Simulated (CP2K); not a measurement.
# HF (hydrogen fluoride) at B3LYP/cc-pVTZ

What is the energy change on altering one bond length of HF (hydrogen fluoride) at B3LYP/cc-pVTZ? 

The calculation is run with CP2K 2026.2.

2 further runs of the same task are left out: 2 that didn't finish.

**Experimental background.**

From NIST CCCBDB, for the gas: dipole moment 1.82 D.

The results are compared with them further down.

## Step 1: The molecule

HF: 2 atoms, total charge 0, spin state singlet. As SMILES, `F`. The coordinates come from a PBE0-D4/def2-TZVP relaxation.

Bond lengths: F1–H2 0.920 Å.

## Step 2: The energy at B3LYP/cc-pVTZ

Input file qs.inp:

```
&GLOBAL
  PROJECT_NAME qs
  RUN_TYPE ENERGY
  PRINT_LEVEL MEDIUM
&END GLOBAL

&FORCE_EVAL
  METHOD QUICKSTEP
  &DFT
    BASIS_SET_FILE_NAME ./cc_pvtz.basis
    POTENTIAL_FILE_NAME POTENTIAL
    ! Quickstep
    &QS
      METHOD GAPW
      EPS_DEFAULT 1.0E-10
    &END QS
    ! real-space grids
    &MGRID
      CUTOFF 280
      REL_CUTOFF 50
      NGRIDS 4
    &END MGRID
    ! isolated system
    &POISSON
      PERIODIC NONE
      POISSON_SOLVER MULTIPOLE
    &END POISSON
    &SCF
      SCF_GUESS ATOMIC
      EPS_SCF 1.0E-07
      MAX_SCF 100
      ADDED_MOS 10
      &DIAGONALIZATION
        ALGORITHM STANDARD
      &END DIAGONALIZATION
      &MIXING
        METHOD DIRECT_P_MIXING
        ALPHA 0.4
      &END MIXING
    &END SCF
    ! exchange and correlation
    &XC
      &XC_FUNCTIONAL
        &HYB_GGA_XC_B3LYP
        &END HYB_GGA_XC_B3LYP
      &END XC_FUNCTIONAL
      &HF
        FRACTION 0.2
        &SCREENING
          EPS_SCHWARZ 1.0E-10
        &END SCREENING
        &MEMORY
          MAX_MEMORY 1050
        &END MEMORY
      &END HF
    &END XC
    ! extra output
    &PRINT
      &MOMENTS
        PERIODIC F
        REFERENCE COM
        MAX_MOMENT 1
      &END MOMENTS
      &MO ON
        ENERGIES T
        OCCUPATION_NUMBERS T
        NDIGITS 6
        &EACH
          QS_SCF 0
        &END EACH
        ADD_LAST NUMERIC
      &END MO
      &LOWDIN ON
      &END LOWDIN
      &HIRSHFELD OFF
      &END HIRSHFELD
    &END PRINT
  &END DFT
  &SUBSYS
    ! box in angstrom
    &CELL
      ABC 7.8 7.3 7.4
      PERIODIC NONE
    &END CELL
    &COORD
      UNIT bohr
      F     -0.7369932     0.2732544    -0.3711422
      H      0.7369932    -0.2732544     0.3711422
    &END COORD
    &TOPOLOGY
      &CENTER_COORDINATES
      &END CENTER_COORDINATES
    &END TOPOLOGY
    &KIND F
      BASIS_SET cc-pVTZ
      POTENTIAL ALL
      LEBEDEV_GRID 194
      RADIAL_GRID 100
    &END KIND
    &KIND H
      BASIS_SET cc-pVTZ
      POTENTIAL ALL
      LEBEDEV_GRID 194
      RADIAL_GRID 100
    &END KIND
  &END SUBSYS
&END FORCE_EVAL
```

Command:

```sh
$ OMP_NUM_THREADS=1 cp2k.psmp qs.inp > qs.out
```

Output, shortened:

```text
CP2K| version string:                                       CP2K version 2026.2
[...]
 GLOBAL| Method name                                                        CP2K
[...]
 GLOBAL| Run type                                                         ENERGY
[...]
 DFT| Spin restricted Kohn-Sham (RKS) calculation                            RKS
 DFT| Multiplicity                                                             1
[...]
 DFT| Charge                                                                   0
[...]
 FUNCTIONAL| HYB_GGA_XC_B3LYP:
[...]
 QS| Method:                                                                GAPW
[...]
 QS| Density cutoff [a.u.]:                                                140.0
[...]
 QS| Relative density cutoff [a.u.]:                                        25.0
[...]
                             - Atoms:                                          2
[...]
                             - Spherical basis functions:                     44
[...]
 Number of electrons:                                                         10
[...]
     1 P_Mix/Diag. 0.40E+00    1.7     1.04964904      -100.4302393801 -1.00E+02
[...]
    14 DIIS/Diag.  0.16E-07    0.5     0.00000001      -100.4835926382  5.68E-14
  *** SCF run converged in    14 steps ***
[...]
  Overlap energy of the core charge distribution:               0.00000002274702
  Self energy of the core charge distribution:               -105.97386364366757
  Core Hamiltonian energy:                                     -4.05176441987331
  Hartree energy:                                              24.11097702892069
  Exchange-correlation energy:                                 -3.92915414224667
  Hartree-Fock Exchange energy:                                -2.08224102162599
[...]
                     Mulliken Population Analysis
 #  Atom  Element  Kind  Atomic population                           Net charge
       1     F        1          9.317410                             -0.317410
       2     H        2          0.682590                              0.317410
 # Total charge                             10.000000                  0.000000
[...]
  Dipole moment [Debye]
    X=  0.1549668E+01 Y= -0.5751641E+00 Z=  0.7810702E+00  Total=      1.8282106
 ENERGY| Total FORCE_EVAL ( QS ) energy [hartree]           -100.483592638219591
[...]
```

Run time: 8.7 s. Hardware: 1 thread of Arm Neoverse V1, shared host; peak memory 0.33 GiB.

## Step 3: The distorted shape, same level

Input file job.inp:

```
&GLOBAL
    PROJECT_NAME job
    RUN_TYPE ENERGY
    PRINT_LEVEL MEDIUM
&END GLOBAL

&FORCE_EVAL
    METHOD QUICKSTEP
    &DFT
        BASIS_SET_FILE_NAME ./cc_pvtz.basis
        POTENTIAL_FILE_NAME POTENTIAL
        &QS
            METHOD GAPW
            EPS_DEFAULT 1.0E-10
        &END QS
        &MGRID
            CUTOFF 280
            REL_CUTOFF 50
            NGRIDS 4
        &END MGRID
        # cluster boundary conditions
        &POISSON
            PERIODIC NONE
            POISSON_SOLVER MULTIPOLE
        &END POISSON
        &SCF
            SCF_GUESS ATOMIC
            EPS_SCF 1.0E-07
            MAX_SCF 80
            ADDED_MOS 5
            &DIAGONALIZATION
                ALGORITHM STANDARD
            &END DIAGONALIZATION
            &MIXING
                METHOD DIRECT_P_MIXING
                ALPHA 0.4
            &END MIXING
        &END SCF
        # exchange and correlation
        &XC
            &XC_FUNCTIONAL
                &HYB_GGA_XC_B3LYP
                &END HYB_GGA_XC_B3LYP
            &END XC_FUNCTIONAL
            &HF
                FRACTION 0.2
                &SCREENING
                    EPS_SCHWARZ 1.0E-10
                &END SCREENING
                &MEMORY
                    MAX_MEMORY 1050
                &END MEMORY
            &END HF
        &END XC
        &PRINT
            &MOMENTS
                PERIODIC F
                REFERENCE COM
                MAX_MOMENT 1
            &END MOMENTS
            &MO ON
                ENERGIES T
                OCCUPATION_NUMBERS T
                NDIGITS 6
                &EACH
                    QS_SCF 0
                &END EACH
                ADD_LAST NUMERIC
            &END MO
            &LOWDIN ON
            &END LOWDIN
            &HIRSHFELD OFF
            &END HIRSHFELD
        &END PRINT
    &END DFT
    # atoms, cell and kinds
    &SUBSYS
        &CELL
            ABC 7.9 7.3 7.5
            PERIODIC NONE
        &END CELL
        &COORD
            UNIT bohr
            F     -0.9581630     0.3552572    -0.4825208
            H      0.7369932    -0.2732544     0.3711422
        &END COORD
        &TOPOLOGY
            &CENTER_COORDINATES
            &END CENTER_COORDINATES
        &END TOPOLOGY
        &KIND F
            BASIS_SET cc-pVTZ
            POTENTIAL ALL
            LEBEDEV_GRID 194
            RADIAL_GRID 100
        &END KIND
        &KIND H
            BASIS_SET cc-pVTZ
            POTENTIAL ALL
            LEBEDEV_GRID 194
            RADIAL_GRID 100
        &END KIND
    &END SUBSYS
&END FORCE_EVAL
```

Command:

```sh
$ OMP_NUM_THREADS=1 cp2k.psmp job.inp > job.out
```

Output, shortened:

```text
CP2K| version string:                                       CP2K version 2026.2
[...]
 GLOBAL| Method name                                                        CP2K
[...]
 GLOBAL| Run type                                                         ENERGY
[...]
 DFT| Spin restricted Kohn-Sham (RKS) calculation                            RKS
 DFT| Multiplicity                                                             1
[...]
 DFT| Charge                                                                   0
[...]
 FUNCTIONAL| HYB_GGA_XC_B3LYP:
[...]
 QS| Method:                                                                GAPW
[...]
 QS| Density cutoff [a.u.]:                                                140.0
[...]
 QS| Relative density cutoff [a.u.]:                                        25.0
[...]
                             - Atoms:                                          2
[...]
                             - Spherical basis functions:                     44
[...]
 Number of electrons:                                                         10
[...]
     1 P_Mix/Diag. 0.40E+00    1.7     0.90723364      -100.3621094998 -1.00E+02
[...]
    14 DIIS/Diag.  0.40E-08    0.6     1.9724E-09      -100.4689868740  0.00E+00
  *** SCF run converged in    14 steps ***
[...]
  Overlap energy of the core charge distribution:               0.00000000006691
  Self energy of the core charge distribution:               -105.97386364366757
  Core Hamiltonian energy:                                     -4.24805974134923
  Hartree energy:                                              24.26877319532467
  Exchange-correlation energy:                                 -3.89047910127786
  Hartree-Fock Exchange energy:                                -2.06815456465167
[...]
                     Mulliken Population Analysis
 #  Atom  Element  Kind  Atomic population                           Net charge
       1     F        1          9.360370                             -0.360370
       2     H        2          0.639630                              0.360370
 # Total charge                             10.000000                  0.000000
[...]
  Dipole moment [Debye]
    X=  0.1721777E+01 Y= -0.6391760E+00 Z=  0.8676571E+00  Total=      2.0312286
 ENERGY| Total FORCE_EVAL ( QS ) energy [hartree]           -100.468986874044276
[...]
```

It took 10 s on 1 thread of Arm Neoverse V1, shared host; peak memory 0.33 GiB.

## Step 4: Summary of results

Level: B3LYP/cc-pVTZ.

| quantity | value |
| --- | --- |
| first shape: total energy | -100.48359 Eh |
| first shape: dipole moment | 1.83 D |
| first shape: HOMO energy | -11.09 eV |
| first shape: LUMO energy | 0.60 eV |
| first shape: HOMO–LUMO gap | 11.69 eV |
| distorted shape: total energy | -100.46899 Eh |
| distorted shape: dipole moment | 2.03 D |
| distorted shape: HOMO energy | -10.77 eV |
| distorted shape: LUMO energy | -0.45 eV |
| distorted shape: HOMO–LUMO gap | 10.33 eV |
| energy change with the F1–H2 bond stretched from 0.920 to 1.058 Å | 0.397 eV |

**Reading.** With the F1–H2 bond stretched from 0.920 to 1.058 Å the energy rises by 0.40 eV (9.2 kcal/mol). The first shape isn't relaxed at this level, so the change isn't measured from a minimum. The measured dipole moment is 1.82 D (NIST CCCBDB); the computed value is within 0.01 D.
